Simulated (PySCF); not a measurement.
# C₄H₁₂Si: electronic excitations at several levels of theory

Aim: compute the electronic excitations of C₄H₁₂Si (`C[Si](C)(C)C`) at several levels, and see how far they spread and what each costs.

The runs use PySCF 2.14.0, with density-fitted response routines of our own; the level of theory stands in each step. All values are computed, except where a source is named. Atoms count from 0, in the outputs and in this text.

**What was measured.**

From NIST CCCBDB Release 22 (SRD 101), experimental dipoles, for the gas: dipole moment 0 D.

How close the calculation comes is told below.

### Step 1. The starting structure

17 atoms, charge 0, multiplicity 1; geometry from: GFN2-xTB.

Bonds of the start (Å): C0–Si1 1.91, Si1–C2 1.91, Si1–C3 1.91, Si1–C4 1.91, C0–H5 1.09, C0–H6 1.09, C0–H7 1.09, C2–H8 1.09, C2–H9 1.09, C2–H10 1.09, C3–H11 1.09, C3–H12 1.09, C3–H13 1.09, C4–H14 1.09, C4–H15 1.09, C4–H16 1.09.

### Step 2. Relaxing the molecule at PBE0-D3(BJ)/def2-SVP

The job: settings as JSON, then the geometry in Å.

```
{"job": {"xc": "PBE0", "basis": "def2-SVP", "d3": "d3bj", "grid": 1, "kind": "geom"}, "charge": 0, "multiplicity": 1}
C     -0.193700    -1.257380    -1.422950
Si    -0.001090     0.002810    -0.002090
C     -0.067740     1.776660    -0.705390
C     -1.418140    -0.240790     1.253750
C      1.675660    -0.272050     0.869060
H     -1.184230    -1.207660    -1.864780
H     -0.043170    -2.273990    -1.072290
H      0.527070    -1.074100    -2.214300
H      0.186260     2.510530     0.053380
H     -1.058930     2.019980    -1.075830
H      0.628060     1.906850    -1.528700
H     -2.390000    -0.114070     0.785790
H     -1.393230    -1.235410     1.688860
H     -1.351860     0.473790     2.068570
H      1.705600    -1.234260     1.371600
H      2.496600    -0.248570     0.158860
H      1.868830     0.491710     1.616640
```

Standard output:

```text
step   0  E = -448.66587370  max force = 0.016223
step   1  E = -448.66872050  max force = 0.000563
step   2  E = -448.66876321  max force = 0.000419
step   3  E = -448.66885003  max force = 0.000574
step   4  E = -448.66891121  max force = 0.000882
step   5  E = -448.66897620  max force = 0.000739
step   6  E = -448.66899232  max force = 0.000334
step   7  E = -448.66899551  max force = 0.000073
optimisation converged
```

Wall time 46 s (1 thread, shared host).

Along the way:

| step | energy from step 0 (eV) | largest force component (eV/Å) |
| --- | --- | --- |
| 0 | 0.0000 | 0.8342 |
| 1 | -0.0775 | 0.0290 |
| 2 | -0.0786 | 0.0215 |
| 3 | -0.0810 | 0.0295 |
| 4 | -0.0827 | 0.0454 |
| 5 | -0.0844 | 0.0380 |
| 6 | -0.0849 | 0.0172 |
| 7 | -0.0849 | 0.0038 |

Close pairs (by a distance rule), those that changed most:

| bond | before (Å) | after (Å) | change (Å) |
| --- | --- | --- | --- |
| Si1–C4 | 1.909 | 1.884 | -0.025 |
| Si1–C2 | 1.909 | 1.884 | -0.025 |
| Si1–C3 | 1.909 | 1.884 | -0.025 |
| C0–Si1 | 1.909 | 1.884 | -0.025 |
| C2–H9 | 1.086 | 1.102 | +0.016 |
| C0–H5 | 1.086 | 1.102 | +0.016 |
| C4–H15 | 1.086 | 1.102 | +0.016 |
| C3–H13 | 1.086 | 1.102 | +0.016 |

The final coordinates are the input of the step that follows.

```csv
at the end point,value
point group (found at 0.08 Å tolerance),Td
"rotational constants (GHz, main isotopes)","3.082, 3.079, 3.077"
dipole moment (D),0.00
```

### Step 3. TDDFT and polarisability: wB97X-D/def2-SVPD

The job: settings as JSON, then the geometry in Å.

```
{"job": {"kind": "uv", "xc": "wB97X-D", "basis": "def2-SVPD", "ip": true}, "charge": 0, "multiplicity": 1}
C     -0.180747    -1.240545    -1.408462
Si    -0.000825    -0.000311    -0.001219
C     -0.055992     1.749749    -0.697328
C     -1.411319    -0.230306     1.227111
C      1.644849    -0.274957     0.874134
H     -1.135152    -1.100735    -1.940972
H     -0.154322    -2.276003    -1.032940
H      0.632833    -1.128822    -2.142990
H      0.039853     2.499992     0.103833
H     -1.006359     1.938552    -1.221935
H      0.762667     1.918529    -1.415138
H     -2.389019    -0.072259     0.744333
H     -1.407420    -1.246206     1.653513
H     -1.329650     0.484519     2.061621
H      1.708835    -1.292103     1.292664
H      2.490715    -0.143315     0.180476
H      1.777044     0.438270     1.703477
```

With the program's defaults for keys left out, this is: TDDFT wB97X-D/def2-SVPD, vertical, gas phase, core orbitals frozen in the response.

Standard output:

```text
coarse grid: 13408 points
cycle   1  E = -448.8383755673  dE =  6.630e-02  |g| = 3.662e-01  |ddm| = 5.068e+00
cycle   2  E = -448.8583322188  dE = -1.996e-02  |g| = 2.536e-01  |ddm| = 7.809e-01
cycle   3  E = -448.8746722328  dE = -1.634e-02  |g| = 1.635e-02  |ddm| = 4.287e-01
cycle   4  E = -448.8747890821  dE = -1.168e-04  |g| = 3.030e-03  |ddm| = 6.868e-02
cycle   5  E = -448.8747919436  dE = -2.862e-06  |g| = 8.981e-04  |ddm| = 1.218e-02
final grid: 121224 points
cycle   6  E = -448.9388393810  dE = -8.823e-05  |g| = 2.787e-03  |ddm| = 1.284e-01
cycle   7  E = -448.9388416460  dE = -2.265e-06  |g| = 1.347e-03  |ddm| = 1.998e-02
cycle   8  E = -448.9388420720  dE = -4.260e-07  |g| = 4.070e-04  |ddm| = 3.447e-03
cycle   9  E = -448.9388421270  dE = -5.503e-08  |g| = 6.446e-05  |ddm| = 1.321e-03
cycle  10  E = -448.9388421286  dE = -1.550e-09  |g| = 1.529e-05  |ddm| = 2.065e-04
cycle  11  E = -448.9388421287  dE = -1.231e-10  |g| = 5.153e-06  |ddm| = 5.267e-05
converged SCF energy = -448.9388421287

Static polarisability (au): isotropic 76.448, principal 76.428 76.447 76.469

Singlet excitations
state   eV       nm        f      main configurations
  1   8.2657    150.0   0.09220   H->L 0.78, H-1->L 0.11
  2   8.2660    150.0   0.09250   H-1->L 0.78, H->L 0.11
  3   8.2674    150.0   0.09313   H-2->L 0.89
  4   9.2581    133.9   0.00001   H->L+1 0.30, H-2->L+3 0.20, H-1->L+2 0.20
  5   9.4261    131.5   0.04982   H->L+1 0.43, H-1->L+2 0.10, H-1->L+3 0.09
  6   9.4277    131.5   0.04948   H-1->L+3 0.17, H->L+2 0.17, H-1->L+1 0.16
  7   9.4292    131.5   0.04940   H-2->L+2 0.22, H-2->L+3 0.22, H-1->L+3 0.13
  8   9.4994    130.5   0.00000   H-1->L+1 0.41, H->L+2 0.24, H->L+3 0.13
  9   9.5009    130.5   0.00000   H-2->L+1 0.43, H->L+3 0.25, H->L+2 0.13
 10   9.5023    130.5   0.00000   H-2->L+2 0.28, H-1->L+3 0.27, H-2->L+3 0.13

Triplet excitations (Tamm-Dancoff, eV): 8.1075 8.1079 8.1089 8.8985
```

Run time: 1.7 min. Hardware: 1 thread, shared host.

The orbitals next to the gap, with their largest atomic shares:

```
orbital      eV                       atoms
 HOMO−3  -12.50   C2 19 %, C4 18 %, C3 16 %
 HOMO−2  -10.21  C0 36 %, Si1 20 %, C4 12 %
 HOMO−1  -10.21  C4 28 %, C3 22 %, Si1 20 %
   HOMO  -10.21  C2 35 %, Si1 20 %, C3 15 %
   LUMO    2.11    Si1 19 %, C0 8 %, C3 8 %
 LUMO+1    3.17  C2 24 %, H10 11 %, H9 10 %
 LUMO+2    3.17  C3 20 %, C0 11 %, H13 10 %
```

With each of the 10 states as a Gaussian band of 0.4 eV half-width at 1/e, the curve within the window shown has maxima at 150 nm (ε 11,000), 131 nm (ε 6,000) L/(mol cm). Beyond the last state computed it falls off for lack of states. The curve at chosen wavelengths:

(nm, ε (L/mol/cm)): (126, 2504), (127, 3460), (129, 5256), (130, 5819), (132, 5850), (133, 5349), (134, 4628), (136, 3052), (137, 2439), (139, 1980), (140, 2219), (141, 2788), (143, 4807), (144, 6125), (146, 8832), (147, 9958), (148, 10773), (150, 11198), (151, 10789), (153, 9011), (154, 7832), (155, 6594), (157, 4272), (158, 3294), (160, 1809), (161, 1290)

Further results of this job:

| property | computed | measured |
| --- | --- | --- |
| dipole moment (D) | 0.00 | 0.00 |
| polarisability (Å³) | 11.33 | – |
| HOMO–LUMO gap (eV) | 12.32 | – |
| −ε(HOMO) (eV) | 10.21 | – |

Measured: gas; NIST CCCBDB Release 22 (SRD 101), experimental dipoles.

### Step 4. TDDFT and polarisability: LC-wPBE/def2-SVPD

Same as in step 3 but for these lines:

```diff
@@ -1,2 +1,2 @@
-{"job": {"kind": "uv", "xc": "wB97X-D", "basis": "def2-SVPD", "ip": true}, "charge": 0, "multiplicity": 1}
+{"job": {"kind": "uv", "xc": "LC-wPBE", "basis": "def2-SVPD", "ip": true}, "charge": 0, "multiplicity": 1}
 C     -0.180747    -1.240545    -1.408462
```

Method: TDDFT LC-wPBE/def2-SVPD, vertical, gas phase, core orbitals frozen in the response.

Standard output:

```text
coarse grid: 13408 points
cycle   1  E = -448.7053035867  dE =  1.396e-01  |g| = 3.027e-01  |ddm| = 4.946e+00
cycle   2  E = -448.7266448558  dE = -2.134e-02  |g| = 1.571e-01  |ddm| = 6.106e-01
cycle   3  E = -448.7329435770  dE = -6.299e-03  |g| = 2.854e-02  |ddm| = 3.208e-01
cycle   4  E = -448.7332416964  dE = -2.981e-04  |g| = 2.345e-03  |ddm| = 9.292e-02
cycle   5  E = -448.7332443709  dE = -2.674e-06  |g| = 6.765e-04  |ddm| = 1.379e-02
final grid: 121224 points
cycle   6  E = -448.8098888766  dE = -2.662e-05  |g| = 4.268e-03  |ddm| = 6.658e-02
cycle   7  E = -448.8098915109  dE = -2.634e-06  |g| = 2.782e-03  |ddm| = 1.503e-02
cycle   8  E = -448.8098933873  dE = -1.876e-06  |g| = 1.317e-04  |ddm| = 4.587e-03
cycle   9  E = -448.8098933975  dE = -1.021e-08  |g| = 3.938e-05  |ddm| = 6.989e-04
cycle  10  E = -448.8098933982  dE = -7.090e-10  |g| = 1.125e-05  |ddm| = 1.202e-04
converged SCF energy = -448.8098933982

Static polarisability (au): isotropic 74.527, principal 74.510 74.523 74.547

Singlet excitations
state   eV       nm        f      main configurations
  1   8.7786    141.2   0.10866   H->L 0.70, H-1->L 0.10
  2   8.7789    141.2   0.10920   H-1->L 0.70, H->L 0.10
  3   8.7798    141.2   0.10979   H-2->L 0.80
  4   9.7143    127.6   0.00000   H->L+1 0.29, H-1->L+3 0.17, H-2->L+2 0.17
  5   9.9928    124.1   0.00000   H-1->L+1 0.30, H->L+3 0.18, H-1->L+10 0.11
  6   9.9946    124.1   0.00000   H-2->L+1 0.30, H->L+2 0.18, H-2->L+10 0.11
  7   9.9969    124.0   0.00001   H-2->L+3 0.18, H-1->L+2 0.17, H-1->L+3 0.12
  8  10.0388    123.5   0.03669   H->L+1 0.41, H->L 0.13, H-1->L+3 0.10
  9  10.0409    123.5   0.03636   H-2->L+3 0.15, H-1->L+1 0.14, H-1->L 0.13
 10  10.0424    123.5   0.03633   H-2->L+2 0.26, H-1->L+3 0.14, H-2->L 0.13

Triplet excitations (Tamm-Dancoff, eV): 8.5081 8.5086 8.5086 9.1952
Vertical ionisation energy (delta-SCF) = 10.6371 eV
```

It took 98 s on 1 thread, shared host.

In short: HOMO -11.08 eV, LUMO 2.22 eV; lowest singlet 8.78 eV.

### Step 5. Excited states and response: PBE0/6-31G*

Same as in step 4 but for these lines:

```diff
@@ -1,2 +1,2 @@
-{"job": {"kind": "uv", "xc": "LC-wPBE", "basis": "def2-SVPD", "ip": true}, "charge": 0, "multiplicity": 1}
+{"job": {"kind": "uv", "xc": "PBE0", "basis": "6-31G*"}, "charge": 0, "multiplicity": 1}
 C     -0.180747    -1.240545    -1.408462
```

Level: TDDFT PBE0/6-31G*, vertical, gas phase, core orbitals frozen in the response.

Standard output:

```text
coarse grid: 13408 points
cycle   1  E = -448.8029364777  dE = -7.524e-03  |g| = 5.742e-01  |ddm| = 3.238e+00
cycle   2  E = -448.7922262498  dE =  1.071e-02  |g| = 6.014e-01  |ddm| = 1.057e+00
cycle   3  E = -448.8899498351  dE = -9.772e-02  |g| = 9.108e-03  |ddm| = 5.494e-01
cycle   4  E = -448.8899736435  dE = -2.381e-05  |g| = 4.291e-03  |ddm| = 2.006e-02
cycle   5  E = -448.8899793586  dE = -5.715e-06  |g| = 4.066e-04  |ddm| = 6.543e-03
final grid: 121224 points
cycle   6  E = -448.8368293529  dE = -2.033e-05  |g| = 8.172e-03  |ddm| = 1.771e-02
cycle   7  E = -448.8368266143  dE =  2.739e-06  |g| = 8.957e-03  |ddm| = 1.492e-02
cycle   8  E = -448.8368475094  dE = -2.090e-05  |g| = 1.284e-04  |ddm| = 7.395e-03
cycle   9  E = -448.8368475126  dE = -3.229e-09  |g| = 6.964e-05  |ddm| = 2.387e-04
cycle  10  E = -448.8368475141  dE = -1.480e-09  |g| = 6.889e-06  |ddm| = 9.185e-05
cycle  11  E = -448.8368475141  dE = -1.319e-11  |g| = 2.790e-06  |ddm| = 8.840e-06
converged SCF energy = -448.8368475141

Static polarisability (au): isotropic 63.349, principal 63.337 63.344 63.364

Singlet excitations
state   eV       nm        f      main configurations
  1   9.1977    134.8   0.07867   H->L 0.98
  2   9.1986    134.8   0.07974   H-1->L 0.98
  3   9.2003    134.8   0.08059   H-2->L 0.98
  4   9.7046    127.8   0.00000   H-1->L+1 0.50, H->L+2 0.47
  5   9.7068    127.7   0.00000   H-2->L+1 0.51, H->L+3 0.47
  6   9.7090    127.7   0.00000   H-2->L+2 0.49, H-1->L+3 0.48
  7   9.7919    126.6   0.00000   H-1->L+1 0.28, H->L+2 0.27, H-2->L+2 0.22
  8   9.7927    126.6   0.00000   H->L+3 0.39, H-2->L+1 0.32, H-1->L+2 0.17
  9   9.8318    126.1   0.00004   H->L+1 0.34, H-2->L+3 0.32, H-1->L+2 0.32
 10  10.0262    123.7   0.14550   H->L+1 0.54, H-1->L+2 0.23

Triplet excitations (Tamm-Dancoff, eV): 8.7697 8.7706 8.7719 9.0960
```

It took 12 s on 1 thread, shared host.

In short: HOMO -8.11 eV, LUMO 2.36 eV; lowest singlet 9.20 eV.

### Step 6. TDDFT and polarisability: PBE0/def2-SVP

Same as in step 5 but for these lines:

```diff
@@ -1,2 +1,2 @@
-{"job": {"kind": "uv", "xc": "PBE0", "basis": "6-31G*"}, "charge": 0, "multiplicity": 1}
+{"job": {"kind": "uv", "xc": "PBE0", "basis": "def2-SVP"}, "charge": 0, "multiplicity": 1}
 C     -0.180747    -1.240545    -1.408462
```

Method: TDDFT PBE0/def2-SVP, vertical, gas phase, core orbitals frozen in the response.

Standard output:

```text
coarse grid: 13408 points
cycle   1  E = -448.5222768414  dE = -4.385e-02  |g| = 5.291e-01  |ddm| = 3.735e+00
cycle   2  E = -448.5104450213  dE =  1.183e-02  |g| = 5.684e-01  |ddm| = 1.100e+00
cycle   3  E = -448.5983395046  dE = -8.789e-02  |g| = 1.171e-02  |ddm| = 5.608e-01
cycle   4  E = -448.5983669714  dE = -2.747e-05  |g| = 7.988e-03  |ddm| = 3.081e-02
cycle   5  E = -448.5983862455  dE = -1.927e-05  |g| = 3.059e-04  |ddm| = 1.136e-02
cycle   6  E = -448.5983862762  dE = -3.069e-08  |g| = 4.711e-05  |ddm| = 6.613e-04
final grid: 121224 points
cycle   7  E = -448.6568948543  dE = -2.144e-05  |g| = 7.839e-03  |ddm| = 2.244e-02
cycle   8  E = -448.6568917381  dE =  3.116e-06  |g| = 8.621e-03  |ddm| = 1.520e-02
cycle   9  E = -448.6569113083  dE = -1.957e-05  |g| = 1.319e-04  |ddm| = 7.965e-03
cycle  10  E = -448.6569113121  dE = -3.761e-09  |g| = 7.404e-05  |ddm| = 3.050e-04
cycle  11  E = -448.6569113137  dE = -1.678e-09  |g| = 4.723e-06  |ddm| = 1.050e-04
cycle  12  E = -448.6569113137  dE =  2.274e-13  |g| = 1.917e-06  |ddm| = 7.965e-06
converged SCF energy = -448.6569113137

Static polarisability (au): isotropic 67.405, principal 67.389 67.401 67.425

Singlet excitations
state   eV       nm        f      main configurations
  1   8.5438    145.1   0.07342   H->L 0.98
  2   8.5448    145.1   0.07413   H-1->L 0.98
  3   8.5465    145.1   0.07470   H-2->L 0.98
  4   9.6642    128.3   0.00000   H-1->L+1 0.46, H->L+2 0.44
  5   9.6661    128.3   0.00000   H-2->L+1 0.47, H->L+3 0.45
  6   9.6678    128.2   0.00000   H-1->L+3 0.46, H-2->L+2 0.45
  7   9.7207    127.5   0.00004   H->L+1 0.33, H-1->L+2 0.32, H-2->L+3 0.31
  8   9.7542    127.1   0.00004   H-1->L+1 0.28, H->L+2 0.26, H-2->L+2 0.18
  9   9.7547    127.1   0.00001   H->L+3 0.39, H-2->L+1 0.33, H-1->L+2 0.14
 10   9.8157    126.3   0.11553   H->L+1 0.53, H-1->L+2 0.24

Triplet excitations (Tamm-Dancoff, eV): 8.2954 8.2956 8.2964 9.0876
```

It took 18 s on 1 thread, shared host.

In short: HOMO -8.27 eV, LUMO 1.46 eV; lowest singlet 8.54 eV.

[end of part 1 of 2]
